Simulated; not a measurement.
## Data sheet: Bi (DFT)

Bi:
```yaml
crystal:
  lattice:
    - [2.26694, 1.30882, 4.12475]
    - [-2.26694, 1.30882, 4.12475]
    - [0.00000, -2.61764, 4.12475]
  atoms:
    - { symbol: Bi, position: [0.23160, 0.23160, 0.23160] }
    - { symbol: Bi, position: [0.76840, 0.76840, 0.76840] }
```

Space group R-3m (No. 166), A7 (α-As type); conventional cell a = b = 4.5339 Å, c = 12.3743 Å, α = β = 90.00°, γ = 120.00°.

Method: DFT-r²SCAN with PAW potentials. The cell and atoms are relaxed at this level. Other levels are named where they apply.

Cell and energy:

```yaml
volume_per_atom: 36.71 Å³
density: 9.45 g/cm³
```

Electronic structure:

```yaml
electronic_character: no gap, with almost no states at the Fermi level (zero-gap or semimetallic)
Density of states at the Fermi level: 0.03 states/eV per atom (mean over ±0.08 eV)
```

Measured values beside these (the calculation is for a static lattice, so differences also hold thermal and zero-point effects unless the basis says static lattice):

| quantity | measured | r²SCAN | basis and source |
|---|---|---|---|
| V (Å³/atom) | 35.13 | 36.71 | static lattice; 0 K; as given in K. Lejaeghere, V. Van Speybroeck, G. Van Oost et al., Critical reviews in solid state and materials sciences (2013), arXiv:1204.2733 |

Symmetry was held in the r²SCAN relaxation. Axis ratios of metals converge slowly with the k-mesh, so a and c are less sure than the volume. Spin–orbit coupling is left out wherever it is not named.

Potentials: the later of the program's two PAW sets.
